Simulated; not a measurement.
PbO₂ (rutile, space group No. 136), DFT-PBE with PAW potentials, all energies at zero smearing, with the estimated change up to a 700 eV cutoff added, with one set of potentials and settings (totals compare only within such a set). Cell of 6 atoms (2 Pb, 4 O): -26077.486 eV.

```csv
element,reference phase,E (eV/atom)
Pb,"Fm-3m, 1 atoms in the cell",-11906.4191
O,"C2/m, 4 atoms in the cell, spin-polarised",-565.0000
```

Formation energy per atom, worked out: (-26077.486 − 2×(-11906.4191) − 4×(-565.0000))/6 = -0.775 eV/atom (-75 kJ per mol of atoms), at 0 K, without zero-point energy or fitted corrections.

Measured, for comparison: ΔH_f (eV/atom) -0.95 [room temperature; 298 K; as given in arXiv:1811.08952] against -0.77. The calculation is for a static lattice.

Space group P4_2/mnm (rutile). The cell was relaxed with PBE under the symmetry of its start. The references are the lowest solids computed at this level, not always the standard phases (solids in place of the gases). Scalar-relativistic: spin–orbit coupling is off unless named, which matters more the heavier the elements.

Potentials: the later of the program's two PAW sets.
